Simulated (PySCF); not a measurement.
HLi, charge +1, doublet, at the geometry of the source list (a state made from the parent by changing its charge; the spin is typed, not shown lowest); PBE0/6-311G** run with PySCF.

Here is a job for PySCF.
```python
from pyscf import gto, scf, dft

mol = gto.M(
    atom='''
Li    0.38270000    0.11610000   -0.55960000
H    -0.38270000   -0.11610000    0.55960000
''',
    basis='6-311g**',
    charge=1,
    spin=1,
    verbose=4,
)

mf = dft.UKS(mol)
mf.xc = 'pbe0'
mf.kernel()
```

What the program printed (banner, timings and long lists left out):

```
PySCF version 2.14.0

[INPUT] verbose = 4
[INPUT] num. atoms = 2
[INPUT] num. electrons = 3
[INPUT] charge = 1
[INPUT] spin (= nelec alpha-beta = 2S) = 1
[INPUT] symmetry False subgroup None
[INPUT] Mole.unit = angstrom
[INPUT] Symbol           X                Y                Z      unit          X                Y                Z       unit  Magmom
[INPUT]  1 Li     0.382700000000   0.116100000000  -0.559600000000 AA    0.723198187871   0.219397203062  -1.057490739307 Bohr   0.0
[INPUT]  2 H     -0.382700000000  -0.116100000000   0.559600000000 AA   -0.723198187871  -0.219397203062   1.057490739307 Bohr   0.0

nuclear repulsion = 1.15403825391246
number of shells = 12
number of NR pGTOs = 39
number of NR cGTOs = 24
basis = 6-311g**
ecp = {}

******** <class 'pyscf.dft.uks.UKS'> ********
method = UKS
initial guess = minao
damping factor = 0
level_shift factor = 0
DIIS = <class 'pyscf.scf.diis.CDIIS'>
diis_start_cycle = 1
diis_space = 8
diis_damp = 0
SCF conv_tol = 1e-09
SCF conv_tol_grad = None
SCF max_cycles = 50
direct_scf = True
direct_scf_tol = 1e-13
number electrons alpha = 2  beta = 1
XC library pyscf.dft.libxc version 7.1.2
    S. Lehtola, C. Steigemann, M. J. T. Oliveira, and M. A. L. Marques,  SoftwareX 7, 1–5 (2018)
XC functionals = pbe0
    C. Adamo and V. Barone,  J. Chem. Phys. 110, 6158 (1999)
    M. Ernzerhof and G. E. Scuseria,  J. Chem. Phys. 110, 5029 (1999)
radial grids:
    Treutler-Ahlrichs [JCP 102, 346 (1995); DOI:10.1063/1.469408] (M4) radial grids

becke partition: Becke, JCP 88, 2547 (1988); DOI:10.1063/1.454033
pruning grids: <function nwchem_prune>
grids dens level: 3
symmetrized grids: False
atomic radii adjust function: <function treutler_atomic_radii_adjust>
small_rho_cutoff = 0
Set gradient conv threshold to 3.16228e-05
tot grids = 23536
init E= -7.90920470193778

cycle= 1 E= -7.72337399502444  delta_E= 0.186  |g|= 0.0947  |ddm|= 0.559
cycle= 2 E= -7.73764208924505  delta_E= -0.0143  |g|= 0.00905  |ddm|= 0.16
cycle= 3 E= -7.73774794554844  delta_E= -0.000106  |g|= 0.000771  |ddm|= 0.0123
cycle= 4 E= -7.73774863782813  delta_E= -6.92e-07  |g|= 8.12e-05  |ddm|= 0.000997
cycle= 5 E= -7.73774864151059  delta_E= -3.68e-09  |g|= 8.42e-06  |ddm|= 9.05e-05
cycle= 6 E= -7.73774864154216  delta_E= -3.16e-11  |g|= 4.46e-07  |ddm|= 9.86e-06
Extra cycle  E= -7.73774864154225  delta_E= -8.7e-14  |g|= 6.34e-08  |ddm|= 3.16e-07
converged SCF energy = -7.73774864154225  <S^2> = 0.75000592  2S+1 = 2.0000059
```
